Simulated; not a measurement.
fcc Rh, treated with PBEsol (PAW).

Numerical settings: plane-wave cutoff 520 eV, 24×24×24 k mesh, Fermi–Dirac smearing 0.05 eV, no spin polarisation, scalar-relativistic PAW data made under PBE.

A third-order Birch–Murnaghan fit to the energies gives V0 = 13.501 Å³/atom, B0 = 295 GPa, B′ = 5.1.

| V (Å³/atom) | P (GPa) |
|---|---|
| 12.693 | 21.35 |
| 12.963 | ? |
| 13.233 | ? |
| 13.503 | -0.04 |
| 13.773 | -5.59 |
| 14.043 | -10.50 |
| 14.313 | -14.84 |

Q: Estimate the withheld pressures from this fit; the answers are the runs' own values.

A: 
- 12.963, P (GPa): 13.34
- 13.233, P (GPa): 6.25

The formula P = (3/2) B0 (x^(7/3) − x^(5/3)) [1 + (3/4)(B′ − 4)(x^(2/3) − 1)] with x = V0/V meets the computed pressures within 0.04 GPa when these rounded values are put in.

Measured, for comparison: bulk modulus 271 GPa (corrected for temperature and zero-point phonon effects, sources range from 271 to 289; as tabulated in Levämäki et al. (2014), arXiv:1402.3671); equilibrium volume per atom 13.65 Å³/atom (static lattice: zero-point anharmonic expansion removed; as tabulated in Mejia-Rodriguez and Trickey (2018), arXiv:1807.09216). Computed less measured: bulk modulus +9 % (+2.1 % to +9 % over the range), equilibrium volume per atom -1.1 %.

Computing time: around 50 core-seconds (rough).

The program is a quantum-chemistry and plane-wave code.
